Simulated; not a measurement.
System: spinel ZnGa2O4. Method: PBEsol (plane waves, PAW).

Numerical settings: plane-wave cutoff 520 eV, 8×8×8 k mesh, Fermi–Dirac smearing 0.01 eV, scalar-relativistic PAW data made under PBE.

The volume scan:

```json
[
 {"V (Å³/atom)": "9.942", "E − E_lowest (meV/atom)": "10.46", "P (GPa)": "8.39"},
 {"V (Å³/atom)": "10.150", "E − E_lowest (meV/atom)": "2.53", "P (GPa)": "3.97"},
 {"V (Å³/atom)": "10.357", "E − E_lowest (meV/atom)": "0.00", "P (GPa)": "0.01"},
 {"V (Å³/atom)": "10.564", "E − E_lowest (meV/atom)": "2.32", "P (GPa)": "-3.53"},
 {"V (Å³/atom)": "10.771", "E − E_lowest (meV/atom)": "8.98", "P (GPa)": "-6.71"}
]
```

Question: Fit the third-order Birch–Murnaghan equation and give B0 and B′.

Answer: V0 = 10.357 Å³/atom, B0 = 187 GPa, B′ = 4.5 (fit to the energies at full precision).

Shape and atoms are relaxed at each volume.

Measured, for comparison: equilibrium volume per atom 10.34 Å³/atom (temperature not stated, no zero-point or thermal correction; as tabulated in Errandonea et al. (2009), arXiv:1005.0264). Computed (rounded) less measured: equilibrium volume per atom +0.2 %.

Note: the bulk modulus comes from volumes at which shape and atoms were relaxed.
